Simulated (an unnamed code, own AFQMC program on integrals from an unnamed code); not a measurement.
# CH₂B (doublet): AFQMC on the coupled-cluster ladder at distance B1–C2 = 1.382 Å, cc-pVDZ

How near does AFQMC come to the top of the ladder for CH₂B (doublet)?

Program: unnamed code, Gaussian basis, and an in-house AFQMC program on its integrals; all values are calculated. Level of theory: cc-pVDZ, frozen cores. These are calculated values, not measurements.

The runs, in order: PBE (unrestricted); r2SCAN (unrestricted); PBE0 (unrestricted); B3LYP (unrestricted); wB97M-V (unrestricted); B2PLYP (unrestricted); CCSD(T) on ROHF; CCSDT(Q) on ROHF; Phaseless AFQMC, CISD trial on ROHF; Phaseless AFQMC, single-determinant trial on ROHF; Free-projection AFQMC, CISD trial on ROHF; CCSD(T) on UHF; CCSDT(Q) on UHF; Phaseless AFQMC, CISD trial on UHF; Phaseless AFQMC, single-determinant trial on UHF; Free-projection AFQMC, CISD trial on UHF.

## (1) What is computed

The geometry derives from a PBE0/def2-TZVP stationary point (not a proven minimum). One bond is set to the value named and the two fragments are kept rigid.

4 atoms, charge 0, spin multiplicity 2.

Atoms are counted from 1 here; the program's logs count them from 0.

Bond lengths: B1–C2 1.382 Å, C2–H3 1.086 Å, C2–H4 1.086 Å. Angles: B1–C2–H3 121.6°, B1–C2–H4 121.6°, H3–C2–H4 116.9°.

## (2) PBE (unrestricted)

in.yaml reads:

```yaml
crystal:
  periodic: [false, false, false]
  atoms:
    - {symbol: B, position_ang: [0.000000, 0.000000, 0.826501]}
    - {symbol: C, position_ang: [0.000000, 0.000000, -0.555344]}
    - {symbol: H, position_ang: [0.000000, -0.925158, -1.123694]}
    - {symbol: H, position_ang: [0.000000, 0.925158, -1.123694]}
basis:
  gaussian: {orbitals: cc-pVDZ}
magnetization: {spin_polarized: true, initial_magnetization: 1}
hamiltonian: {xc: {name: PBE}}
output: {orbitals: {seedname: orbitals}}
```

Run with:

```console
$ dft run in.yaml --threads 1 --pin off --events-out ev --progress --plain --max-ram 1382MiB
```

The program printed:

```text
Functional definition: PBE
  name "PBE"
  cite "Perdew, Burke & Ernzerhof, Phys. Rev. Lett. 77, 3865 (1996) doi:10.1103/PhysRevLett.77.3865"
  parent pbe
  parameter kappa = 0.804
  parameter beta = 0.06672455060314922
  exchange = pbe_x(kappa = kappa, mu = beta*pi^2/3)
  correlation = pbe_c(beta = beta)
450 factors; their error is unknown
mean field evaluation 1: about -1729.7743 eV, gradient 4.2e1 eV
mean field evaluation 2: about -1692.5543 eV, gradient 7.8e1 eV
mean field evaluation 4: about -1738.4477 eV, gradient 7.4e0 eV
mean field evaluation 8: about -1738.8394 eV, gradient 3.0e-2 eV
mean field evaluation 16: about -1738.8198 eV, gradient 9.5e-6 eV
mean field evaluation 32: about -1738.7919 eV, gradient 1.5e0 eV
mean field -1738.81979346 eV, -63.9004487951 hartree, gradient 9.5e-6 eV, S^2 0.761188; 4 other end points of the search recorded, 0 dependent functions left out
reference -1738.81981980 eV, -63.9004497631 hartree; 7, 6 occupied and 31, 32 virtual orbitals, 450 factors
Total energy: -1738.81981980 eV, -63.9004497631 hartree
```

Run time: 1.1 s. Hardware: 1 thread of AMD EPYC 9R14 (Zen 4), shared host.

From the report: ⟨S²⟩ of the determinant 0.761 (pure doublet: 0.75).

## (3) r2SCAN (unrestricted)

Edit in.yaml of step 2 so:

```diff
@@ -10,3 +10,2 @@
 magnetization: {spin_polarized: true, initial_magnetization: 1}
-hamiltonian: {xc: {name: PBE}}
-output: {orbitals: {seedname: orbitals}}
+hamiltonian: {xc: {name: r2SCAN}}
```

Same command.

The program printed:

```text
Functional definition: r2SCAN
  name "r2SCAN"
  cite "Furness, Kaplan, Ning, Perdew & Sun, J. Phys. Chem. Lett. 11, 8208 (2020) doi:10.1021/acs.jpclett.0c02405"
  cite "Furness, Kaplan, Ning, Perdew & Sun, J. Phys. Chem. Lett. 11, 9248 (2020) doi:10.1021/acs.jpclett.0c03077"
  parent r2scan
  parameter k0 = 0.174
  parameter k1 = 0.065
  parameter a1 = 4.9479
  exchange = r2scan_x(k0 = k0, k1 = k1, a1 = a1)
  correlation = r2scan_c
450 factors; their error is unknown
mean field evaluation 1: about -1732.9057 eV, gradient 3.8e1 eV
mean field evaluation 2: about -1710.2151 eV, gradient 6.5e1 eV
mean field evaluation 4: about -1740.3246 eV, gradient 4.5e0 eV
mean field evaluation 8: about -1740.4736 eV, gradient 5.7e-2 eV
mean field evaluation 16: about -1740.4540 eV, gradient 2.2e-5 eV
mean field -1740.45395408 eV, -63.9605030904 hartree, gradient 2.7e-5 eV, S^2 0.775086; 2 other end points of the search recorded, 0 dependent functions left out
reference -1740.45396251 eV, -63.9605034001 hartree; 7, 6 occupied and 31, 32 virtual orbitals, 450 factors
Total energy: -1740.45396251 eV, -63.9605034001 hartree
```

Wall time 1.1 s (1 thread of AMD EPYC 9R14 (Zen 4), shared host).

From the report: ⟨S²⟩ of the determinant 0.775 (pure doublet: 0.75).

## (4) PBE0 (unrestricted)

Edit in.yaml of step 3 so:

```diff
@@ -10,2 +10,3 @@
 magnetization: {spin_polarized: true, initial_magnetization: 1}
-hamiltonian: {xc: {name: r2SCAN}}
+hamiltonian: {xc: {name: PBE0}}
+output: {orbitals: {seedname: orbitals}}
```

The command is unchanged.

The program printed:

```text
Functional definition: PBE0
  name "PBE0"
  cite "Adamo & Barone, J. Chem. Phys. 110, 6158 (1999) doi:10.1063/1.478522"
  cite "Perdew, Burke & Ernzerhof, Phys. Rev. Lett. 77, 3865 (1996) doi:10.1103/PhysRevLett.77.3865"
  parent pbe
  parameter a = 0.25
  parameter kappa = 0.804
  parameter beta = 0.06672455060314922
  exchange = (1 - a)*pbe_x(kappa = kappa, mu = beta*pi^2/3) + a*exact_x
  correlation = pbe_c(beta = beta)
350 factors; integrals over basis functions are off by at most 9.2e-4 eV
mean field evaluation 1: about -1733.1164 eV, gradient 3.4e1 eV
mean field evaluation 2: about -1723.0550 eV, gradient 5.0e1 eV
mean field evaluation 4: about -1739.1271 eV, gradient 2.0e0 eV
mean field evaluation 8: about -1739.1582 eV, gradient 6.0e-2 eV
mean field evaluation 16: about -1738.0212 eV, gradient 7.9e0 eV
mean field -1739.15845148 eV, -63.9128942480 hartree, gradient 4.1e-5 eV, S^2 0.766997; 2 other end points of the search recorded, 0 dependent functions left out
reference -1739.15847160 eV, -63.9128949875 hartree; 7, 6 occupied and 31, 32 virtual orbitals, 350 factors
Total energy: -1739.15847160 eV, -63.9128949875 hartree
```

Wall time 0.51 s (1 thread of AMD EPYC 9R14 (Zen 4), shared host).

From the report: ⟨S²⟩ of the determinant 0.767 (pure doublet: 0.75).

## (5) B3LYP (unrestricted)

Edit in.yaml of step 4 so:

```diff
@@ -10,3 +10,2 @@
 magnetization: {spin_polarized: true, initial_magnetization: 1}
-hamiltonian: {xc: {name: PBE0}}
-output: {orbitals: {seedname: orbitals}}
+hamiltonian: {xc: {name: B3LYP}}
```

Same command.

The program printed (excerpt; [...] marks lines left out):

```text
Functional definition: B3LYP
  name "B3LYP"
  cite "Stephens, Devlin, Chabalowski & Frisch, J. Phys. Chem. 98, 11623 (1994) doi:10.1021/j100096a001"
  cite "Becke, Phys. Rev. A 38, 3098 (1988) doi:10.1103/PhysRevA.38.3098"
  cite "Lee, Yang & Parr, Phys. Rev. B 37, 785 (1988) doi:10.1103/PhysRevB.37.785"
  cite "Vosko, Wilk & Nusair, Can. J. Phys. 58, 1200 (1980) doi:10.1139/p80-159"
[...]
350 factors; integrals over basis functions are off by at most 9.2e-4 eV
[...]
mean field -1741.67776946 eV, -64.0054774760 hartree, gradient 2.7e-5 eV, S^2 0.759597; 1 other end points of the search recorded, 0 dependent functions left out
reference -1741.67794414 eV, -64.0054838953 hartree; 7, 6 occupied and 31, 32 virtual orbitals, 350 factors
Total energy: -1741.67794414 eV, -64.0054838953 hartree
```

Wall time 0.48 s (1 thread of AMD EPYC 9R14 (Zen 4), shared host).

From the report: ⟨S²⟩ of the determinant 0.760 (pure doublet: 0.75).

## (6) wB97M-V (unrestricted)

Edit in.yaml of step 5 so:

```diff
@@ -10,2 +10,3 @@
 magnetization: {spin_polarized: true, initial_magnetization: 1}
-hamiltonian: {xc: {name: B3LYP}}
+hamiltonian: {xc: {name: wB97M-V}}
+output: {orbitals: {seedname: orbitals}}
```

The command is unchanged.

The program printed (excerpt; [...] marks lines left out):

```text
Functional definition: wB97M-V
  name "wB97M-V"
  cite "Mardirossian & Head-Gordon, J. Chem. Phys. 144, 214110 (2016) doi:10.1063/1.4952647"
  cite "Becke, J. Chem. Phys. 107, 8554 (1997) doi:10.1063/1.475007"
  cite "Vydrov & Van Voorhis, J. Chem. Phys. 133, 244103 (2010) doi:10.1063/1.3521275"
  # Of w^i u^j: cxij and so on, Table III.
[...]
  gx(w, u) = 1 - cx + cx01*u + cx10*w
  gss(w, u) = css00 + css04*u^4 + css10*w + css20*w^2 + css43*w^4*u^3
  gos(w, u) = cos00 + cos10*w + (cos20 + cos21*u)*w^2 + (cos60 + cos61*u)*w^6
[...]
      + integral(e_c_pw_mod_opposite_spin*gos(b97_w_opposite, b97_u_opposite)) + vv10(b, c)
350 factors; integrals over basis functions are off by at most 9.2e-4 eV
125 factors; integrals over basis functions are off by at most 4.4e-6 eV
[...]
mean field -1740.44860649 eV, -63.9603065701 hartree, gradient 1.9e-5 eV, S^2 0.760816; 1 other end points of the search recorded, 0 dependent functions left out
reference -1740.44863565 eV, -63.9603076418 hartree; 7, 6 occupied and 31, 32 virtual orbitals, 350 factors
Total energy: -1740.44863565 eV, -63.9603076418 hartree
```

It took 1.6 s on 1 thread of AMD EPYC 9R14 (Zen 4), shared host.

From the report: ⟨S²⟩ of the determinant 0.761 (pure doublet: 0.75).

## (7) B2PLYP (unrestricted)

Edit in.yaml of step 6 so:

```diff
@@ -10,3 +10,3 @@
 magnetization: {spin_polarized: true, initial_magnetization: 1}
-hamiltonian: {xc: {name: wB97M-V}}
-output: {orbitals: {seedname: orbitals}}
+hamiltonian: {xc: {name: B2PLYP}}
+correlation: {electrons: outside_noble_gas}
```

Same command.

The program printed (excerpt; [...] marks lines left out):

```text
Functional definition: B2PLYP
  name "B2PLYP"
  cite "Grimme, J. Chem. Phys. 124, 034108 (2006) doi:10.1063/1.2148954"
  cite "Becke, Phys. Rev. A 38, 3098 (1988) doi:10.1103/PhysRevA.38.3098"
  cite "Lee, Yang & Parr, Phys. Rev. B 37, 785 (1988) doi:10.1103/PhysRevB.37.785"
[...]
350 factors; integrals over basis functions are off by at most 9.2e-4 eV
[...]
mean field -1737.71464532 eV, -63.8598353501 hartree, gradient 1.6e-6 eV, S^2 0.775808; 6 other end points of the search recorded, 0 dependent functions left out
2 core orbitals not correlated: weight in the atoms' cores, before any rotation towards them, 1.000 or more for the frozen orbitals, at most 0.000 for the correlated occupied ones
reference -1737.71475738 eV, -63.8598394685 hartree; 5, 4 occupied and 31, 32 virtual orbitals, 350 factors
second order -6.36102389 eV of doubles, -0.00000000 eV of singles
Total energy: -1739.43223383 eV, -63.9229555639 hartree
```

Run time: 1.5 s. Hardware: 1 thread of AMD EPYC 9R14 (Zen 4), shared host.

From the report: ⟨S²⟩ of the determinant 0.776 (pure doublet: 0.75).

## (8) CCSD(T) on ROHF

Edit in.yaml of step 7 so:

```diff
@@ -9,4 +9,3 @@
   gaussian: {orbitals: cc-pVDZ}
-magnetization: {spin_polarized: true, initial_magnetization: 1}
-hamiltonian: {xc: {name: B2PLYP}}
-correlation: {electrons: outside_noble_gas}
+magnetization: {spin_polarized: false, initial_magnetization: 1}
+correlation: {method: ccsd_t, electrons: outside_noble_gas, hamiltonian_folder: ham}
```

Same command.

The program printed (excerpt; [...] marks lines left out):

```text
Functional definition: HF
  name "HF"
  cite "Fock, Z. Phys. 61, 126 (1930) doi:10.1007/BF01340294"
  parent pbe
[...]
350 factors; integrals over basis functions are off by at most 9.2e-4 eV
[...]
mean field -1730.09185973 eV, -63.5797031468 hartree, gradient 1.4e-6 eV, S^2 0.750000; 3 other end points of the search recorded, 0 dependent functions left out
[...]
determinant -1730.09185973 eV, -63.5797031468 hartree, with singles and doubles -1735.91293773 eV, -63.7936238175 hartree
determinant -1729.35431054 eV, -63.5525987140 hartree, with singles and doubles -1734.96962256 eV, -63.7589576245 hartree
2 core orbitals not correlated: weight in the atoms' cores, before any rotation towards them, 1.000 or more for the frozen orbitals, at most 0.000 for the correlated occupied ones
reference -1730.09185973 eV, -63.5797031468 hartree; 5, 4 occupied and 31, 32 virtual orbitals, 350 factors
second order -5.09814758 eV of doubles, -0.02869731 eV of singles
cycle   1  -5.82141912 eV  change   -3.4e-4 eV  update   1.1e-3
[...]
cycle   8  -5.82191854 eV  change    1.9e-6 eV  update   1.8e-6
perturbative correction -0.21463500 eV, -0.0078876908 hartree
Total energy: -1736.12841328 eV, -63.8015423978 hartree
```

It took 0.87 s on 1 thread of AMD EPYC 9R14 (Zen 4), shared host.

From the report: correlation -6.0366 eV; T1 0.025; largest double amplitude 0.11.

This run also writes the integrals to the folder ham.

## (9) CCSDT(Q) on ROHF

Edit in.yaml of step 8 so:

```diff
@@ -10,2 +10,2 @@
 magnetization: {spin_polarized: false, initial_magnetization: 1}
-correlation: {method: ccsd_t, electrons: outside_noble_gas, hamiltonian_folder: ham}
+correlation: {method: ccsdt_q, electrons: outside_noble_gas}
```

Same command.

The program printed (excerpt; [...] marks lines left out):

```text
Functional definition: HF
  name "HF"
  cite "Fock, Z. Phys. 61, 126 (1930) doi:10.1007/BF01340294"
  parent pbe
[...]
703 factors; integrals over basis functions are off by at most 1.8e-7 eV
[...]
mean field -1730.09187668 eV, -63.5797037695 hartree, gradient 1.4e-6 eV, S^2 0.750000; 3 other end points of the search recorded, 0 dependent functions left out
[...]
determinant -1730.09187668 eV, -63.5797037695 hartree, with singles and doubles -1735.91294490 eV, -63.7936240810 hartree
determinant -1729.35432214 eV, -63.5525991401 hartree, with singles and doubles -1734.96962510 eV, -63.7589577179 hartree
2 core orbitals not correlated: weight in the atoms' cores, before any rotation towards them, 1.000 or more for the frozen orbitals, at most 0.000 for the correlated occupied ones
reference -1730.09187668 eV, -63.5797037695 hartree; 5, 4 occupied and 31, 32 virtual orbitals, 703 factors
second order -5.09816220 eV of doubles, -0.02869741 eV of singles
cycle   1  -5.54955477 eV  change   -4.2e-1 eV  update   7.7e-2
[...]
cycle  18  -6.06303412 eV  change    5.6e-7 eV  update   4.6e-7
perturbative correction -0.01368951 eV, -0.0005030802 hartree
Total energy: -1736.16860031 eV, -63.8030192440 hartree
```

It took 9 s on 1 thread of AMD EPYC 9R14 (Zen 4), shared host; peak memory 0.25 GiB.

From the report: correlation -6.0767 eV; T1 0.025; largest double amplitude 0.13.

## (10) Phaseless AFQMC, CISD trial on ROHF

It reads the integrals that the CCSD(T) run on this determinant wrote.

Run with:

```console
$ afqmc ham --method phaseless --trial cisd --walkers 60 --populations 1 --least-time 40 --time-step 0.005 --steps-per-block 50 --equilibration-blocks 28 --max-blocks 300 --target-error 0.00036 --factor-cut 1e-05 --start spin_pure --seed 6430 --release-times 0.24,0.51,0.99,1.62,2.4 --release-step 0.03 --release-every 4 --taylor-order 6
```

The program printed:

```text
orbitals 36  electrons 5 4  factors 284 of 350
reference energy -63.57970315 Eh
CCSD correlation -0.21395129 Eh in 12 cycles, weight of the determinant in the CISD state 0.8883
energy of the start -63.793654 Eh
 block  time / (1/Eh)  mean weight  energy / Eh
     1     0.250  0.9993  -63.791937
     2     0.500  0.9998  -63.794460
     3     0.750  1.0009  -63.795576
     4     1.000  1.0012  -63.795064
     5     1.250  1.0014  -63.796409
     6     1.500  1.0022  -63.797491
     7     1.750  0.9995  -63.801726
     8     2.000  1.0018  -63.801958
     9     2.250  0.9981  -63.805771
    10     2.500  0.9989  -63.806512
    17     4.250  1.0004  -63.794817
    25     6.250  0.9992  -63.800497
    33     8.250  1.0014  -63.800744
    41    10.250  0.9975  -63.807813
    49    12.250  0.9987  -63.806479
    57    14.250  0.9992  -63.802701
    65    16.250  0.9983  -63.796803
    73    18.250  1.0011  -63.798337
    81    20.250  1.0012  -63.796404
    89    22.250  0.9996  -63.805058
    97    24.250  0.9999  -63.798334
   105    26.250  0.9984  -63.800611
   113    28.250  1.0005  -63.801111
   121    30.250  1.0010  -63.801865
   129    32.250  0.9985  -63.798319
   137    34.250  0.9992  -63.799062
   145    36.250  1.0002  -63.796712
   153    38.250  1.0007  -63.800185
   161    40.250  1.0003  -63.806948
   169    42.250  1.0012  -63.797078
   177    44.250  0.9970  -63.806185
   185    46.250  0.9996  -63.800583
   193    48.250  1.0015  -63.799678
   201    50.250  1.0014  -63.798121
   209    52.250  1.0022  -63.797860
   217    54.250  0.9999  -63.799381
   225    56.250  0.9997  -63.800458
   233    58.250  1.0005  -63.799783
   241    60.250  1.0034  -63.798755
   249    62.250  0.9980  -63.797053
   257    64.250  0.9987  -63.797691
   265    66.250  0.9995  -63.799248
   273    68.250  1.0006  -63.805079
   281    70.250  1.0002  -63.803030
   289    72.250  0.9979  -63.800308
   297    74.250  1.0011  -63.808731
   305    76.250  1.0010  -63.799614
   313    78.250  0.9995  -63.805145
   321    80.250  1.0016  -63.807084
blocks merged  error / Eh  count
     1  0.000321  300
     2  0.000394  150
     4  0.000448  75
     8  0.000548  37
    16  0.000502  18
    32  0.000593  9
released: time / (1/Eh)  energy / Eh  error  mean overlap
  0.24  -63.802207  0.000473  1.0018
  0.51  -63.802108  0.000388  1.0144
  0.99  -63.802013  0.000404  1.0276
  1.62  -63.801696  0.000422  1.0360
  2.40  -63.802451  0.000483  1.0471
energy -63.801811 +/- 0.000548 Eh
```

Energy -1736.1357 ± 0.0149 eV. Caveats: constraint bias not in the error; error above the target.

## (11) Phaseless AFQMC, single-determinant trial on ROHF

It reads the integrals that the CCSD(T) run on this determinant wrote.

Run with:

```console
$ afqmc ham --method phaseless --trial hf --walkers 120 --populations 1 --least-time 40 --time-step 0.005 --steps-per-block 20 --equilibration-blocks 112 --max-blocks 600 --target-error 0.00108 --factor-cut 1e-05 --start spin_pure --seed 1692 --taylor-order 6
```

The program printed:

```text
orbitals 36  electrons 5 4  factors 284 of 350
reference energy -63.57970315 Eh
CCSD correlation -0.21395129 Eh in 12 cycles, weight of the determinant in the CISD state 0.8883
energy of the start -63.579703 Eh
 block  time / (1/Eh)  mean weight  energy / Eh
     1     0.100  1.0023  -63.623957
     2     0.200  1.0015  -63.657634
     3     0.300  1.0012  -63.687355
     4     0.400  1.0020  -63.705575
     5     0.500  1.0031  -63.722516
     6     0.600  1.0008  -63.729781
     7     0.700  1.0008  -63.746165
     8     0.800  1.0002  -63.753866
     9     0.900  0.9997  -63.759338
    10     1.000  0.9991  -63.762556
    18     1.800  0.9997  -63.769587
    35     3.500  1.0021  -63.786027
    52     5.200  1.0016  -63.847598
    69     6.900  1.0001  -63.849132
    86     8.600  1.0000  -63.791422
   103    10.300  0.9994  -63.802428
   120    12.000  0.9985  -63.787031
   137    13.700  0.9997  -63.812742
   154    15.400  1.0009  -63.781231
   171    17.100  1.0014  -63.811501
   188    18.800  1.0007  -63.805474
   205    20.500  1.0016  -63.804223
   222    22.200  1.0002  -63.825660
   239    23.900  0.9985  -63.835965
   256    25.600  0.9990  -63.878623
   273    27.300  1.0030  -63.819778
   290    29.000  0.9994  -63.779021
   307    30.700  1.0002  -63.804651
   324    32.400  1.0006  -63.804283
   341    34.100  0.9994  -63.807532
   358    35.800  1.0003  -63.801909
   375    37.500  0.9999  -63.791237
   392    39.200  1.0005  -63.806207
   409    40.900  0.9981  -63.819330
   426    42.600  1.0012  -63.811352
   443    44.300  1.0003  -63.802644
   460    46.000  0.9992  -63.821299
   477    47.700  0.9990  -63.805560
   494    49.400  1.0016  -63.813551
   511    51.100  1.0002  -63.793602
   528    52.800  0.9994  -63.800602
   545    54.500  0.9988  -63.797314
   562    56.200  1.0010  -63.777184
   579    57.900  0.9988  -63.816600
   596    59.600  1.0009  -63.796677
   613    61.300  0.9992  -63.790792
   630    63.000  1.0023  -63.799831
   647    64.700  0.9999  -63.860716
   664    66.400  0.9995  -63.790388
   681    68.100  0.9995  -63.807894
   698    69.800  1.0000  -63.813216
blocks merged  error / Eh  count
     1  0.000861  600
     2  0.001148  300
     4  0.001497  150
     8  0.001761  75
    16  0.002024  37
    32  0.002579  18
    64  0.001828  9
energy -63.806755 +/- 0.002579 Eh
```

Energy -1736.2702 ± 0.0702 eV. The run doesn't count as converged. Caveats: constraint bias not in the error; error not settled; error above the target.

## (12) Free-projection AFQMC, CISD trial on ROHF

It reads the integrals that the CCSD(T) run on this determinant wrote.

Run with:

```console
$ afqmc ham --method free --trial cisd --walkers 60 --time-step 0.03 --max-blocks 80 --target-error 0.00036 --factor-cut 1e-05 --seed 8361 --times 0,0.3,0.6,1.2,1.8,2.4,3.6,4.8,6 --taylor-order 8
```

The program printed:

```text
orbitals 36  electrons 5 4  factors 284 of 350
reference energy -63.57970315 Eh
CCSD correlation -0.21395129 Eh in 12 cycles, weight of the determinant in the CISD state 0.8883
repeat  energy at the last time / Eh  error
    10  -63.804297  0.002185
    20  -63.803224  0.001364
    30  -63.803526  0.001330
    40  -63.803719  0.001068
    50  -63.803457  0.001071
    60  -63.803315  0.001014
    70  -63.803147  0.000985
    80  -63.802584  0.000879
time / (1/Eh)  energy / Eh  error  mean overlap
  0.00  -63.793722  0.000162  1.1263
  0.30  -63.799078  0.000206  1.1171
  0.60  -63.800972  0.000229  1.1162
  1.20  -63.802209  0.000314  1.1157
  1.80  -63.802528  0.000314  1.1155
  2.40  -63.802573  0.000396  1.1411
  3.60  -63.803847  0.000615  1.1227
  4.80  -63.802888  0.000807  1.1721
  6.00  -63.802584  0.000879  1.1823
energy -63.802584 +/- 0.000879 Eh
```

Energy -1736.1568 ± 0.0239 eV. Caveats: remainder of the start not in the error; error above the target.

(Continued in part 2 of 2.)
